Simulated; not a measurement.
# CH3+ (singlet): one geometry, many settings at distance C1–H4 = 1.504 Å, part 2 of 2

Gaussian basis; the settings change from run to run. Earlier steps stand in the parts before.

## Step 7: CCSD on UHF/cc-pVDZ

Input file in.yaml:

```yaml
crystal:
  periodic: [false, false, false]
  atoms:
    - {symbol: C, position_ang: [0.013465, 0.024022, -0.000076]}
    - {symbol: H, position_ang: [1.106617, 0.037919, -0.000310]}
    - {symbol: H, position_ang: [-0.545148, 0.963766, -0.002879]}
    - {symbol: H, position_ang: [-0.721916, -1.287929, 0.004100]}
basis:
  gaussian: {orbitals: cc-pVDZ}
total_charge: 1
magnetization: {spin_polarized: true, initial_magnetization: 0}
correlation: {method: ccsd, electrons: outside_noble_gas}
accuracy: high
```

Launch:

```console
> dft run in.yaml --threads 1 --pin off --events-out ev --progress --plain --max-ram 2393MiB
```

Log:

```text
Functional definition: HF
  name "HF"
  cite "Fock, Z. Phys. 61, 126 (1930) doi:10.1007/BF01340294"
  parent pbe
  exchange = exact_x
  correlation = 0
601 factors; integrals over basis functions are off by at most 3.0e-9 eV
mean field evaluation 1: about -1065.4677 eV, gradient 8.7e0 eV
mean field evaluation 2: about -1065.4669 eV, gradient 8.7e0 eV
mean field evaluation 4: about -1065.9727 eV, gradient 5.6e-1 eV
mean field evaluation 8: about -1065.9755 eV, gradient 1.4e-8 eV
mean field evaluation 16: about -1065.9755 eV, gradient 6.1e-2 eV
mean field evaluation 32: about -1062.8011 eV, gradient 6.9e-2 eV
mean field -1065.97554714 eV, -39.1738788133 hartree, gradient 1.6e-8 eV, S^2 0.000000; 2 other end points of the search recorded, 0 dependent functions left out
determinant -1065.97554714 eV, -39.1738788133 hartree, with singles and doubles -1069.77715954 eV, -39.3135854921 hartree
determinant -1062.80115290 eV, -39.0572219767 hartree, with singles and doubles -1065.90932104 eV, -39.1714450489 hartree
1 core orbitals not correlated: weight in the atoms' cores, before any rotation towards them, 1.000 or more for the frozen orbitals, at most 0.000 for the correlated occupied ones
reference -1065.97554714 eV, -39.1738788133 hartree; 3, 3 occupied and 25, 25 virtual orbitals, 601 factors
second order -3.05673526 eV of doubles, -0.00000000 eV of singles
cycle   1  -3.77122297 eV  change   -1.4e-1 eV  update   1.2e-2
cycle   2  -3.77502718 eV  change   -3.8e-3 eV  update   2.5e-3
cycle   3  -3.77639675 eV  change   -1.4e-3 eV  update   6.8e-4
cycle   4  -3.77679019 eV  change   -3.9e-4 eV  update   2.0e-4
cycle   5  -3.77681434 eV  change   -2.4e-5 eV  update   6.1e-5
cycle   6  -3.77680253 eV  change    1.2e-5 eV  update   1.8e-5
cycle   7  -3.77679355 eV  change    9.0e-6 eV  update   5.5e-6
cycle   8  -3.77679135 eV  change    2.2e-6 eV  update   1.6e-6
cycle   9  -3.77679109 eV  change    2.5e-7 eV  update   3.7e-7
cycle  10  -3.77679130 eV  change   -2.0e-7 eV  update   8.9e-8
cycle  11  -3.77679128 eV  change    2.0e-8 eV  update   3.0e-8
cycle  12  -3.77679132 eV  change   -4.1e-8 eV  update   1.8e-8
cycle  13  -3.77679131 eV  change    7.0e-9 eV  update   5.9e-8
cycle  14  -3.77679130 eV  change    6.4e-9 eV  update   2.1e-8
cycle  15  -3.77679130 eV  change  -1.5e-10 eV  update   5.7e-9
cycle  16  -3.77679130 eV  change   -1.8e-9 eV  update   1.9e-9
cycle  17  -3.77679131 eV  change   -1.2e-9 eV  update  6.8e-10
cycle  18  -3.77679131 eV  change  -4.4e-10 eV  update  2.1e-10
Total energy: -1069.75233845 eV, -39.3126733339 hartree
```

Run time: 0.57 s. Hardware: 1 thread of Intel Xeon Platinum 8488C, shared host.

From the report: ⟨S²⟩ of the determinant 0.000 (pure singlet: 0.00); correlation -3.7768 eV; T1 0.007; largest double amplitude 0.10.

## Step 8: CCSDT(Q) on RHF/def2-mTZVP

in.yaml: that of step 7 with these lines changed.

```diff
@@ -8,6 +8,6 @@
 basis:
-  gaussian: {orbitals: cc-pVDZ}
+  gaussian: {orbitals: def2-mTZVP, fitting: {mean_field: def2-universal-jkfit}}
 total_charge: 1
-magnetization: {spin_polarized: true, initial_magnetization: 0}
-correlation: {method: ccsd, electrons: outside_noble_gas}
-accuracy: high
+magnetization: {spin_polarized: false}
+correlation: {method: ccsdt_q, electrons: all, diis_vectors: 4}
+output: {forces: true}
```

Launched as before.

Log:

```text
Functional definition: HF
  name "HF"
  cite "Fock, Z. Phys. 61, 126 (1930) doi:10.1007/BF01340294"
  parent pbe
  exchange = exact_x
  correlation = 0
129 factors; integrals over basis functions are off by at most 9.0e-1 eV
mean field evaluation 1: about -1065.3790 eV, gradient 1.5e1 eV
mean field evaluation 2: about -1065.9881 eV, gradient 4.0e0 eV
mean field evaluation 4: about -1066.0367 eV, gradient 8.9e-2 eV
mean field evaluation 8: about -1065.9881 eV, gradient 4.0e0 eV
mean field -1066.03674988 eV, -39.1761279726 hartree, gradient 1.8e-6 eV, S^2 0.000000; 0 other end points of the search recorded, 0 dependent functions left out
reference -1066.03674988 eV, -39.1761279726 hartree; 4, 4 occupied and 24, 24 virtual orbitals, 129 factors
second order -3.28376486 eV of doubles, -0.00000000 eV of singles
cycle   1  -3.75681996 eV  change   -4.7e-1 eV  update   5.2e-2
cycle   2  -4.01847562 eV  change   -2.6e-1 eV  update   2.2e-2
cycle   3  -4.05036455 eV  change   -3.2e-2 eV  update   6.2e-3
cycle   4  -4.05046298 eV  change   -9.8e-5 eV  update   2.2e-3
cycle   5  -4.05102529 eV  change   -5.6e-4 eV  update   5.7e-4
cycle   6  -4.05097768 eV  change    4.8e-5 eV  update   2.0e-4
cycle   7  -4.05114358 eV  change   -1.7e-4 eV  update   7.7e-5
cycle   8  -4.05110927 eV  change    3.4e-5 eV  update   2.7e-5
cycle   9  -4.05110957 eV  change   -3.0e-7 eV  update   9.5e-6
cycle  10  -4.05110343 eV  change    6.1e-6 eV  update   3.7e-6
cycle  11  -4.05110412 eV  change   -6.9e-7 eV  update   1.3e-6
cycle  12  -4.05110420 eV  change   -7.4e-8 eV  update   5.8e-7
perturbative correction -0.00149276 eV, -0.0000548581 hartree
the calculation of the forces begins
Total energy: -1070.08934684 eV, -39.3250581639 hartree
Atom 0 at     0.013465     0.024022    -0.000076 Å, force    -2.182478    -3.893633     0.012395 eV/Å
Atom 1 at     1.106617     0.037919    -0.000310 Å, force    -0.025843    -0.173470     0.000540 eV/Å
Atom 2 at    -0.545148     0.963766    -0.002879 Å, force    -0.134490    -0.112571     0.000371 eV/Å
Atom 3 at    -0.721916    -1.287929     0.004100 Å, force     2.342810     4.179674    -0.013306 eV/Å
Dipole moment:    -0.031576    -0.056333     0.000179 e Å
```

Wall time 5.5 s (1 thread of Intel Xeon Platinum 8488C, shared host).

From the report: correlation -4.0526 eV; T1 0.007; largest double amplitude 0.10.

## Step 9: NEVPT2(4,9)/def2-SVP

Input file in.yaml:

```yaml
crystal:
  periodic: [false, false, false]
  atoms:
    - {symbol: C, position_ang: [0.013465, 0.024022, -0.000076]}
    - {symbol: H, position_ang: [1.106617, 0.037919, -0.000310]}
    - {symbol: H, position_ang: [-0.545148, 0.963766, -0.002879]}
    - {symbol: H, position_ang: [-0.721916, -1.287929, 0.004100]}
basis:
  gaussian: {orbitals: def2-SVP}
total_charge: 1
correlation: {method: sc_nevpt2, electrons: outside_noble_gas, active_space: {window: {electrons: 4, orbitals: 9}}}
```

The command is unchanged.

Log:

```text
Functional definition: HF
  name "HF"
  cite "Fock, Z. Phys. 61, 126 (1930) doi:10.1007/BF01340294"
  parent pbe
  exchange = exact_x
  correlation = 0
309 factors; integrals over basis functions are off by at most 1.5e-3 eV
mean field evaluation 1: about -1064.5435 eV, gradient 1.2e1 eV
mean field evaluation 2: about -1064.5426 eV, gradient 1.2e1 eV
mean field evaluation 4: about -1065.0421 eV, gradient 7.7e-1 eV
mean field evaluation 8: about -1065.0447 eV, gradient 8.5e-5 eV
mean field -1065.04467457 eV, -39.1396698772 hartree, gradient 5.4e-7 eV, S^2 0.000000; 0 other end points of the search recorded, 0 dependent functions left out
reference -1065.04467457 eV, -39.1396698772 hartree; 4, 4 occupied and 25, 25 virtual orbitals, 309 factors
state -1067.13728098 eV, -39.2165717445 hartree
state -1067.13728098 eV, -39.2165717445 hartree; corrected -1068.42052723 eV, -39.2637301741 hartree
Total energy: -1068.42052723 eV, -39.2637301741 hartree
```

It took 2.9 s on 1 thread of Intel Xeon Platinum 8488C, shared host.

From the report: 680 determinants; active occupations 1.97, 1.94, 0.05, 0.02, 0.01, 0.00, 0.00, 0.00, 0.00.

## Step 10: CCSDT on UHF/def2-TZVP

in.yaml: that of step 9 with these lines changed.

```diff
@@ -8,4 +8,5 @@
 basis:
-  gaussian: {orbitals: def2-SVP}
+  gaussian: {orbitals: def2-TZVP, point_charges: [{charge: 0.50, position_ang: [4.630, 0.826, -0.849]}]}
 total_charge: 1
-correlation: {method: sc_nevpt2, electrons: outside_noble_gas, active_space: {window: {electrons: 4, orbitals: 9}}}
+magnetization: {spin_polarized: true, initial_magnetization: 0}
+correlation: {method: ccsdt, electrons: valence}
```

Launched as before.

Log:

```text
Functional definition: HF
  name "HF"
  cite "Fock, Z. Phys. 61, 126 (1930) doi:10.1007/BF01340294"
  parent pbe
  exchange = exact_x
  correlation = 0
682 factors; integrals over basis functions are off by at most 2.4e-7 eV
mean field evaluation 1: about -1064.0664 eV, gradient 1.1e1 eV
mean field evaluation 2: about -1064.0653 eV, gradient 1.1e1 eV
mean field evaluation 4: about -1064.7557 eV, gradient 6.7e-1 eV
mean field evaluation 8: about -1064.7599 eV, gradient 1.2e-4 eV
mean field evaluation 16: about -1061.2618 eV, gradient 4.6e0 eV
mean field evaluation 32: about -1061.6672 eV, gradient 4.0e-4 eV
mean field -1064.75990068 eV, -39.1292046299 hartree, gradient 2.1e-6 eV, S^2 0.000000; 1 other end points of the search recorded, 0 dependent functions left out
determinant -1064.75990068 eV, -39.1292046299 hartree, with singles and doubles -1069.07857418 eV, -39.2879129537 hartree
determinant -1061.66715956 eV, -39.0155484899 hartree, with singles and doubles -1065.29343063 eV, -39.1488114940 hartree
1 core orbitals not correlated: weight in the atoms' cores, before any rotation towards them, 1.000 or more for the frozen orbitals, at most 0.000 for the correlated occupied ones
reference -1064.75990068 eV, -39.1292046299 hartree; 3, 3 occupied and 45, 45 virtual orbitals, 682 factors
second order -3.55915357 eV of doubles, -0.00000000 eV of singles
cycle   1  -4.04348644 eV  change   -4.8e-1 eV  update   5.2e-2
cycle   2  -4.33839598 eV  change   -2.9e-1 eV  update   2.2e-2
cycle   3  -4.35665980 eV  change   -1.8e-2 eV  update   5.6e-3
cycle   4  -4.35500484 eV  change    1.7e-3 eV  update   2.1e-3
cycle   5  -4.35609355 eV  change   -1.1e-3 eV  update   4.8e-4
cycle   6  -4.35597357 eV  change    1.2e-4 eV  update   2.1e-4
cycle   7  -4.35599634 eV  change   -2.3e-5 eV  update   8.4e-5
cycle   8  -4.35609708 eV  change   -1.0e-4 eV  update   3.3e-5
cycle   9  -4.35606351 eV  change    3.4e-5 eV  update   1.1e-5
cycle  10  -4.35606166 eV  change    1.8e-6 eV  update   3.5e-6
cycle  11  -4.35606376 eV  change   -2.1e-6 eV  update   1.3e-6
cycle  12  -4.35606441 eV  change   -6.5e-7 eV  update   5.3e-7
Total energy: -1069.11596509 eV, -39.2892870443 hartree
```

Run time: 7.5 s. Hardware: 1 thread of Intel Xeon Platinum 8488C, shared host; peak memory 0.3 GiB.

From the report: ⟨S²⟩ of the determinant 0.000 (pure singlet: 0.00); correlation -4.3561 eV; T1 0.007; largest double amplitude 0.09.

## Step 11: All runs side by side

Where basis and cores are those of an earlier FCI/cc-pVDZ run (-1069.8338 eV), and the state is the same kind, the miss against it is given.

| level | correlated | functions | energy (eV) | from FCI (meV) | time |
| --- | --- | --- | --- | --- | --- |
| CASCI(4,6)/def2-mTZVP |  | 28 | -1066.3786 |  | 0.09 s |
| CCSD(T) on UHF/6-31G* | outside noble gas | 21 | -1069.2294 |  | 0.33 s |
| MP2 on UHF/def2-SVPD | outside noble gas | 44 | -1068.2309 |  | 0.27 s |
| CCSD/6-31++G** (on r2SCAN orbitals, relativity set) | outside noble gas | 37 | -1070.0993 |  | 1.8 s |
| MP2 on RHF/cc-pVDZ | valence | 29 | -1069.0323 | 801.5 | 0.12 s |
| CCSD on UHF/cc-pVDZ | outside noble gas | 29 | -1069.7523 | 81.4 | 0.57 s |
| CCSDT(Q) on RHF/def2-mTZVP | all | 28 | -1070.0893 |  | 5.5 s |
| NEVPT2(4,9)/def2-SVP | outside noble gas | 29 | -1068.4205 |  | 2.9 s |
| CCSDT on UHF/def2-TZVP (beside a point charge) | valence | 49 | -1069.1160 |  | 7.5 s |

## Step 12: Outcome

What follows sums up all 2 parts.

| quantity | value |
| --- | --- |
| runs | 9 |
| quickest | CASCI(4,6)/def2-mTZVP, 0.09 s |
| slowest | CCSDT on UHF/def2-TZVP (beside a point charge), 7.5 s |

In words: Total energies in different bases, with other cores or another treatment of relativity can't be set against each other. CCSDT on UHF/def2-TZVP (beside a point charge) took 84 times as long as CASCI(4,6)/def2-mTZVP; the jobs differ in more than the method. Among the correlated runs with a miss given, it spans +81 to +802 meV.
